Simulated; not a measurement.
Results of PBE+SOC (PAW) for rock-salt BaSe.

Numerical settings: plane-wave cutoff 520 eV, 10×10×10 k mesh, Fermi–Dirac smearing 0.01 eV, PAW data made under PBE.

Properties against volume:

| V (Å³/atom) | P (GPa) | direct gap at Γ (eV) | smallest gap on the k mesh (eV) |
|---|---|---|---|
| 34.659 | 2.55 | 3.152 | 1.783 |
| 35.396 | 1.61 | 3.058 | 1.821 |
| 36.133 | 0.76 | 2.968 | 1.857 |
| 36.871 | 0.00 | 2.881 | 1.889 |
| 37.608 | -0.68 | 2.798 | 1.918 |
| 38.346 | -1.29 | 2.719 | 1.945 |
| 39.083 | -1.84 | 2.643 | 1.970 |

The fundamental gap (1.89 eV at the equilibrium volume, with added k points) lies elsewhere than Γ–Γ.

Measured, for comparison: band gap 3.42 eV (2 K, zero-point motion not removed, indirect Γ–X, single crystal, as cited; as tabulated in Sobolev et al. (2017), doi:10.1007/s10812-017-0427-1).
